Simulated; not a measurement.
**BH2O (doublet): one geometry, many settings at distance O2–H4 = 1.038 Å**

What do other methods and options give for BH2O (doublet) at this geometry, and how long do they take?

Method: the settings change from run to run; program: unnamed code, Gaussian basis.

39 further runs of the same task are left out: 12 for a known fault of the program, 3 for a mislabelled method, 19 that didn't finish, 5 set aside as unsound or not needed.

**1. The system**

The geometry derives from a PBE0/def2-TZVP stationary point (not a proven minimum). One bond is set to the value named and the two fragments are kept rigid.

4 atoms, charge 0, spin multiplicity 2.

Atoms are counted from 1 here; the program's logs count them from 0.

Bond lengths: B1–O2 1.333 Å, B1–H3 1.201 Å, O2–H4 1.038 Å. Angles: O2–B1–H3 121.0°, B1–O2–H4 114.7°.

**2. CASSCF(5,4)/cc-pVDZ**

Input file in.yaml:

```yaml
crystal:
  periodic: [false, false, false]
  atoms:
    - {symbol: B, position_ang: [0.000000, -0.236458, 0.743356]}
    - {symbol: O, position_ang: [0.000000, 0.162702, -0.528532]}
    - {symbol: H, position_ang: [0.000000, 0.560943, 1.641003]}
    - {symbol: H, position_ang: [0.000000, -0.607375, -1.224538]}
basis:
  gaussian: {orbitals: cc-pVDZ}
magnetization: {spin_polarized: false, initial_magnetization: 1}
correlation: {active_space: {window: {electrons: 5, orbitals: 4}}}
output: {forces: true}
```

Started as:

```sh
$ dft run in.yaml --threads 1 --pin off --events-out ev --progress --plain --max-ram 2393MiB
```

Log:

```text
Functional definition: HF
  name "HF"
  cite "Fock, Z. Phys. 61, 126 (1930) doi:10.1007/BF01340294"
  parent pbe
  exchange = exact_x
  correlation = 0
346 factors; integrals over basis functions are off by at most 1.6e-3 eV
mean field evaluation 1: about -2737.7959 eV, gradient 2.7e1 eV
mean field evaluation 2: about -2737.7971 eV, gradient 2.7e1 eV
mean field evaluation 4: about -2739.7453 eV, gradient 2.7e0 eV
mean field evaluation 8: about -2739.7947 eV, gradient 1.3e-1 eV
mean field -2739.79486764 eV, -100.6856042860 hartree, gradient 2.6e-6 eV, S^2 0.750000; 0 other end points of the search recorded, 0 dependent functions left out
reference -2739.79486764 eV, -100.6856042860 hartree; 8, 7 occupied and 30, 31 virtual orbitals, 346 factors
state -2740.46269668 eV, -100.7101465506 hartree
the calculation of the forces begins
Total energy: -2740.46269668 eV, -100.7101465506 hartree
Atom 0 at     0.000000    -0.236458     0.743356 Å, force    -0.000000    -0.241444     0.115830 eV/Å
Atom 1 at     0.000000     0.162702    -0.528532 Å, force    -0.000000    -1.831102    -2.163134 eV/Å
Atom 2 at     0.000000     0.560943     1.641003 Å, force     0.000000     0.029425    -0.036341 eV/Å
Atom 3 at     0.000000    -0.607375    -1.224538 Å, force     0.000000     2.043121     2.083646 eV/Å
Dipole moment:     0.000000    -0.209666    -0.220993 e Å
```

Run time: 0.7 s. Hardware: 1 thread of Arm Neoverse V1, shared host.

From the report: 24 determinants; active occupations 2.00, 1.97, 1.00, 0.03.

**3. MP2 on ROHF/cc-pVDZ**

Edit in.yaml of step 2 so:

```diff
@@ -10,3 +10,3 @@
 magnetization: {spin_polarized: false, initial_magnetization: 1}
-correlation: {active_space: {window: {electrons: 5, orbitals: 4}}}
+correlation: {method: mp2, electrons: outside_noble_gas}
 output: {forces: true}
```

The command is unchanged.

Log (excerpt; [...] marks lines left out):

```text
Functional definition: HF
  name "HF"
  cite "Fock, Z. Phys. 61, 126 (1930) doi:10.1007/BF01340294"
  parent pbe
[...]
346 factors; integrals over basis functions are off by at most 1.6e-3 eV
[...]
mean field -2739.79486764 eV, -100.6856042860 hartree, gradient 2.6e-6 eV, S^2 0.750000; 0 other end points of the search recorded, 0 dependent functions left out
[...]
2 core orbitals not correlated: weight in the atoms' cores, before any rotation towards them, 1.000 or more for the frozen orbitals, at most 0.000 for the correlated occupied ones
reference -2739.79486764 eV, -100.6856042860 hartree; 6, 5 occupied and 30, 31 virtual orbitals, 346 factors
second order -7.01176614 eV of doubles, -0.02260725 eV of singles
[...]
Total energy: -2746.82924102 eV, -100.9441127399 hartree
Atom 0 at     0.000000    -0.236458     0.743356 Å, force     0.000000    -0.634310     0.466995 eV/Å
Atom 1 at     0.000000     0.162702    -0.528532 Å, force     0.000000    -1.586297    -2.717865 eV/Å
Atom 2 at     0.000000     0.560943     1.641003 Å, force    -0.000000     0.196360     0.111355 eV/Å
Atom 3 at     0.000000    -0.607375    -1.224538 Å, force    -0.000000     2.024247     2.139515 eV/Å
Dipole moment:     0.000000    -0.177542    -0.318583 e Å
```

Wall time 0.36 s (1 thread of Arm Neoverse V1, shared host).

**4. NEVPT2(1,2)/cc-pVDZ**

Edit in.yaml of step 3 so:

```diff
@@ -10,3 +10,2 @@
 magnetization: {spin_polarized: false, initial_magnetization: 1}
-correlation: {method: mp2, electrons: outside_noble_gas}
-output: {forces: true}
+correlation: {method: sc_nevpt2, electrons: outside_noble_gas, active_space: {window: {electrons: 1, orbitals: 2}}}
```

Same command.

Log:

```text
Functional definition: HF
  name "HF"
  cite "Fock, Z. Phys. 61, 126 (1930) doi:10.1007/BF01340294"
  parent pbe
  exchange = exact_x
  correlation = 0
346 factors; integrals over basis functions are off by at most 1.6e-3 eV
mean field evaluation 1: about -2737.7959 eV, gradient 2.7e1 eV
mean field evaluation 2: about -2737.7971 eV, gradient 2.7e1 eV
mean field evaluation 4: about -2739.7453 eV, gradient 2.7e0 eV
mean field evaluation 8: about -2739.7947 eV, gradient 1.3e-1 eV
mean field -2739.79486764 eV, -100.6856042860 hartree, gradient 2.6e-6 eV, S^2 0.750000; 0 other end points of the search recorded, 0 dependent functions left out
reference -2739.79486764 eV, -100.6856042860 hartree; 8, 7 occupied and 30, 31 virtual orbitals, 346 factors
state -2739.79486764 eV, -100.6856042860 hartree
state -2739.79486764 eV, -100.6856042860 hartree; corrected -2746.81552986 eV, -100.9436088638 hartree
WARN: 1 active orbitals are nearly empty or full. The corrections depend on them more than the energy does, and are more stable in an active space without them
Total energy: -2746.81552986 eV, -100.9436088638 hartree
```

Run time: 0.33 s. Hardware: 1 thread of Arm Neoverse V1, shared host.

From the report: 1 determinant; active occupations 1.00, 0.00. The report marks this result as in doubt.

**5. CASSCF(5,3)/6-31G***

Edit in.yaml of step 4 so:

```diff
@@ -8,4 +8,5 @@
 basis:
-  gaussian: {orbitals: cc-pVDZ}
+  gaussian: {orbitals: "6-31G*"}
 magnetization: {spin_polarized: false, initial_magnetization: 1}
-correlation: {method: sc_nevpt2, electrons: outside_noble_gas, active_space: {window: {electrons: 1, orbitals: 2}}}
+correlation: {active_space: {window: {electrons: 5, orbitals: 3}, states: [{multiplicity: 2, weights: [1, 0.5, 1]}], root: 1}}
+accuracy: high
```

Same command.

Log (excerpt; [...] marks lines left out):

```text
Functional definition: HF
  name "HF"
  cite "Fock, Z. Phys. 61, 126 (1930) doi:10.1007/BF01340294"
  parent pbe
[...]
674 factors; integrals over basis functions are off by at most 2.8e-9 eV
[...]
mean field -2739.44025505 eV, -100.6725725139 hartree, gradient 6.2e-8 eV, S^2 0.750000; 0 other end points of the search recorded, 0 dependent functions left out
reference -2739.44025505 eV, -100.6725725139 hartree; 8, 7 occupied and 26, 27 virtual orbitals, 674 factors
state -2739.04321436 eV, -100.6579815374 hartree
state -2730.19701045 eV, -100.3328895402 hartree
state -2729.91596700 eV, -100.3225613839 hartree
an earlier search ended where averaged states of different weights were degenerate, so these states were given the mean of their weights and the orbitals were optimised with it; in the result, neighbours among these states lie up to 2.8e-1 eV apart
Total energy: -2730.19701045 eV, -100.3328895402 hartree
```

Run time: 1.3 s. Hardware: 1 thread of Arm Neoverse V1, shared host.

From the report: 3 determinants; active occupations (of the averaged states) 1.70, 1.70, 1.60.

**6. CCSD(T) on UHF/cc-pVDZ**

Input file in.yaml:

```yaml
crystal:
  periodic: [false, false, false]
  atoms:
    - {symbol: B, position_ang: [0.000000, -0.236458, 0.743356]}
    - {symbol: O, position_ang: [0.000000, 0.162702, -0.528532]}
    - {symbol: H, position_ang: [0.000000, 0.560943, 1.641003]}
    - {symbol: H, position_ang: [0.000000, -0.607375, -1.224538]}
basis:
  gaussian: {orbitals: cc-pVDZ}
magnetization: {spin_polarized: true, initial_magnetization: 1}
correlation: {method: ccsd_t, electrons: valence, diis_vectors: 1}
```

The command is unchanged.

Log (excerpt; [...] marks lines left out):

```text
Functional definition: HF
  name "HF"
  cite "Fock, Z. Phys. 61, 126 (1930) doi:10.1007/BF01340294"
  parent pbe
[...]
346 factors; integrals over basis functions are off by at most 1.6e-3 eV
[...]
mean field -2739.82929647 eV, -100.6868695224 hartree, gradient 1.5e-6 eV, S^2 0.753411; 1 other end points of the search recorded, 0 dependent functions left out
determinant -2739.82929647 eV, -100.6868695224 hartree, with singles and doubles -2747.30005317 eV, -100.9614147673 hartree
determinant -2736.89168758 eV, -100.5789143866 hartree, with singles and doubles -2744.49372975 eV, -100.8582842836 hartree
2 core orbitals not correlated: weight in the atoms' cores, before any rotation towards them, 1.000 or more for the frozen orbitals, at most 0.000 for the correlated occupied ones
reference -2739.82929647 eV, -100.6868695224 hartree; 6, 5 occupied and 30, 31 virtual orbitals, 346 factors
second order -7.00567695 eV of doubles, -0.00000000 eV of singles
cycle   1  -7.47074857 eV  change    8.1e-6 eV  update   4.0e-4
[...]
cycle   7  -7.47073956 eV  change   -5.0e-6 eV  update   6.8e-6
perturbative correction -0.18114271 eV, -0.0066568719 hartree
Total energy: -2747.48117875 eV, -100.9680710094 hartree
```

Run time: 1.2 s. Hardware: 1 thread of Arm Neoverse V1, shared host.

From the report: ⟨S²⟩ of the determinant 0.753 (pure doublet: 0.75); correlation -7.6519 eV; T1 0.018; largest double amplitude 0.04.

**7. CASCI(9,5)/STO-3G**

Edit in.yaml of step 6 so:

```diff
@@ -8,4 +8,4 @@
 basis:
-  gaussian: {orbitals: cc-pVDZ}
-magnetization: {spin_polarized: true, initial_magnetization: 1}
-correlation: {method: ccsd_t, electrons: valence, diis_vectors: 1}
+  gaussian: {orbitals: STO-3G}
+magnetization: {spin_polarized: false, initial_magnetization: 1}
+correlation: {active_space: {window: {electrons: 9, orbitals: 5}, fixed_orbitals: true}}
```

The command is unchanged.

Log:

```text
Functional definition: HF
  name "HF"
  cite "Fock, Z. Phys. 61, 126 (1930) doi:10.1007/BF01340294"
  parent pbe
  exchange = exact_x
  correlation = 0
162 factors; integrals over basis functions are off by at most 5.0e-5 eV
mean field evaluation 1: about -2701.2674 eV, gradient 1.6e1 eV
mean field evaluation 2: about -2701.3108 eV, gradient 1.6e1 eV
mean field evaluation 4: about -2702.6787 eV, gradient 1.8e0 eV
mean field evaluation 8: about -2702.6961 eV, gradient 2.1e-4 eV
mean field -2702.69609756 eV, -99.3222496320 hartree, gradient 1.8e-6 eV, S^2 0.750000; 0 other end points of the search recorded, 0 dependent functions left out
reference -2702.69609756 eV, -99.3222496320 hartree; 8, 7 occupied and 4, 5 virtual orbitals, 162 factors
state -2702.69609756 eV, -99.3222496320 hartree
Total energy: -2702.69609756 eV, -99.3222496320 hartree
```

Run time: 0.06 s. Hardware: 1 thread of Arm Neoverse V1, shared host.

From the report: 4 determinants; active occupations 2.00, 2.00, 2.00, 2.00, 1.00. With so small a space the active step adds no correlation: the energy is the mean field's.

**8. MP2 on UHF/def2-SVP**

Edit in.yaml of step 7 so:

```diff
@@ -8,4 +8,4 @@
 basis:
-  gaussian: {orbitals: STO-3G}
-magnetization: {spin_polarized: false, initial_magnetization: 1}
-correlation: {active_space: {window: {electrons: 9, orbitals: 5}, fixed_orbitals: true}}
+  gaussian: {orbitals: def2-SVP}
+magnetization: {spin_polarized: true, initial_magnetization: 1}
+correlation: {method: mp2, electrons: outside_noble_gas}
```

Same command.

Log:

```text
Functional definition: HF
  name "HF"
  cite "Fock, Z. Phys. 61, 126 (1930) doi:10.1007/BF01340294"
  parent pbe
  exchange = exact_x
  correlation = 0
376 factors; integrals over basis functions are off by at most 1.6e-3 eV
mean field evaluation 1: about -2735.5156 eV, gradient 2.0e1 eV
mean field evaluation 2: about -2735.5171 eV, gradient 2.0e1 eV
mean field evaluation 4: about -2737.4498 eV, gradient 2.4e0 eV
mean field evaluation 8: about -2737.5441 eV, gradient 1.8e-1 eV
mean field -2737.54486867 eV, -100.6029183489 hartree, gradient 1.6e-6 eV, S^2 0.753102; 0 other end points of the search recorded, 0 dependent functions left out
2 core orbitals not correlated: weight in the atoms' cores, before any rotation towards them, 1.000 or more for the frozen orbitals, at most 0.000 for the correlated occupied ones
reference -2737.54486867 eV, -100.6029183489 hartree; 6, 5 occupied and 30, 31 virtual orbitals, 376 factors
second order -6.98955359 eV of doubles, -0.00000000 eV of singles
Total energy: -2744.53442226 eV, -100.8597797057 hartree
```

Wall time 0.18 s (1 thread of Arm Neoverse V1, shared host).

From the report: ⟨S²⟩ of the determinant 0.753 (pure doublet: 0.75).

**9. CCSD on UHF/6-31G***

Edit in.yaml of step 8 so:

```diff
@@ -8,4 +8,5 @@
 basis:
-  gaussian: {orbitals: def2-SVP}
+  gaussian: {orbitals: "6-31G*"}
 magnetization: {spin_polarized: true, initial_magnetization: 1}
-correlation: {method: mp2, electrons: outside_noble_gas}
+correlation: {method: ccsd, electrons: outside_noble_gas}
+accuracy: high
```

The command is unchanged.

Log (excerpt; [...] marks lines left out):

```text
Functional definition: HF
  name "HF"
  cite "Fock, Z. Phys. 61, 126 (1930) doi:10.1007/BF01340294"
  parent pbe
[...]
674 factors; integrals over basis functions are off by at most 2.8e-9 eV
[...]
mean field -2739.46828724 eV, -100.6736026779 hartree, gradient 2.9e-8 eV, S^2 0.752600; 1 other end points of the search recorded, 0 dependent functions left out
determinant -2739.46828724 eV, -100.6736026779 hartree, with singles and doubles -2746.44702813 eV, -100.9300666750 hartree
determinant -2736.46649453 eV, -100.5632888305 hartree, with singles and doubles -2743.60895928 eV, -100.8257695685 hartree
2 core orbitals not correlated: weight in the atoms' cores, before any rotation towards them, 1.000 or more for the frozen orbitals, at most 0.000 for the correlated occupied ones
reference -2739.46828724 eV, -100.6736026779 hartree; 6, 5 occupied and 26, 27 virtual orbitals, 674 factors
second order -6.55881753 eV of doubles, -0.00000000 eV of singles
cycle   1  -6.97868878 eV  change    5.2e-5 eV  update   4.0e-4
[...]
cycle  16  -6.97867426 eV  change   9.9e-10 eV  update   1.2e-9
Total energy: -2746.44696151 eV, -100.9300642267 hartree
```

Wall time 1.3 s (1 thread of Arm Neoverse V1, shared host).

From the report: ⟨S²⟩ of the determinant 0.753 (pure doublet: 0.75); correlation -6.9787 eV; T1 0.018; largest double amplitude 0.05.

**10. CCSD/def2-mTZVP**

Edit in.yaml of step 9 so:

```diff
@@ -8,5 +8,6 @@
 basis:
-  gaussian: {orbitals: "6-31G*"}
-magnetization: {spin_polarized: true, initial_magnetization: 1}
+  gaussian: {orbitals: def2-mTZVP}
+magnetization: {spin_polarized: false, initial_magnetization: 1}
+hamiltonian: {xc: {name: PBE}}
 correlation: {method: ccsd, electrons: outside_noble_gas}
-accuracy: high
+scf: {lower_state_search: off}
```

Same command.

Log (excerpt; [...] marks lines left out):

```text
Functional definition: PBE
  name "PBE"
  cite "Perdew, Burke & Ernzerhof, Phys. Rev. Lett. 77, 3865 (1996) doi:10.1103/PhysRevLett.77.3865"
  parent pbe
[...]
459 factors; integrals over basis functions are off by at most 1.2e-3 eV
[...]
mean field -2752.19538332 eV, -101.1413148319 hartree, gradient 8.9e-6 eV, S^2 0.750000; 0 other end points of the search recorded, 0 dependent functions left out
2 core orbitals not correlated: weight in the atoms' cores, before any rotation towards them, 1.000 or more for the frozen orbitals, at most 0.000 for the correlated occupied ones
reference -2740.05295400 eV, -100.6950887849 hartree; 6, 5 occupied and 41, 42 virtual orbitals, 459 factors
second order -7.69370550 eV of doubles, -0.42710981 eV of singles
cycle   1  -7.70075673 eV  change    4.1e-1 eV  update   8.4e-2
[...]
cycle  10  -8.02139834 eV  change    2.8e-6 eV  update   7.9e-6
Total energy: -2748.07435234 eV, -100.9898697369 hartree
Checks for a lower state left out: stability, starts, cluster_reference, orbital_swaps, neighbouring_geometries, increment
```

It took 1.2 s on 1 thread of Arm Neoverse V1, shared host.

From the report: correlation -8.0214 eV; T1 0.016; largest double amplitude 0.03. The orbitals are Kohn-Sham ones, so correlation energy and T1 don't compare with those on Hartree-Fock orbitals.

**11. All runs side by side**

Where basis and cores are those of an earlier UCCSDT(Q)/cc-pVDZ run (-2747.5153 eV), and the state is the same kind, the miss against it is given. † marks a result that the program doubts.

```csv
level,correlated,functions,energy (eV),from UCCSDT(Q) (meV),time
"CASSCF(5,4)/cc-pVDZ",,38,-2740.4627,7052.6,0.7 s
MP2 on ROHF/cc-pVDZ,outside noble gas,38,-2746.8292,686.0,0.36 s
"NEVPT2(1,2)/cc-pVDZ †",outside noble gas,38,-2746.8155,699.7,0.33 s
"CASSCF(5,3)/6-31G* (excited root 1 of an average)",,34,-2730.1970,,1.3 s
CCSD(T) on UHF/cc-pVDZ,valence,38,-2747.4812,34.1,1.2 s
"CASCI(9,5)/STO-3G",,12,-2702.6961,,0.06 s
MP2 on UHF/def2-SVP,outside noble gas,38,-2744.5344,,0.18 s
CCSD on UHF/6-31G*,outside noble gas,34,-2746.4470,,1.3 s
CCSD/def2-mTZVP (on PBE orbitals),outside noble gas,49,-2748.0744,,1.2 s
```

**12. What came out**

| quantity | value |
| --- | --- |
| runs | 9 |
| quickest | CASCI(9,5)/STO-3G, 0.06 s |
| slowest | CASSCF(5,3)/6-31G* (excited root 1 of an average), 1.3 s |

In words: Total energies in different bases, with other cores or another treatment of relativity can't be set against each other. CASSCF(5,3)/6-31G* (excited root 1 of an average) took 22 times as long as CASCI(9,5)/STO-3G; the jobs differ in more than the method. Among the correlated runs with a miss given, it spans +34 to +700 meV. Hartree-Fock, CASSCF and CASCI lack dynamic correlation by design.
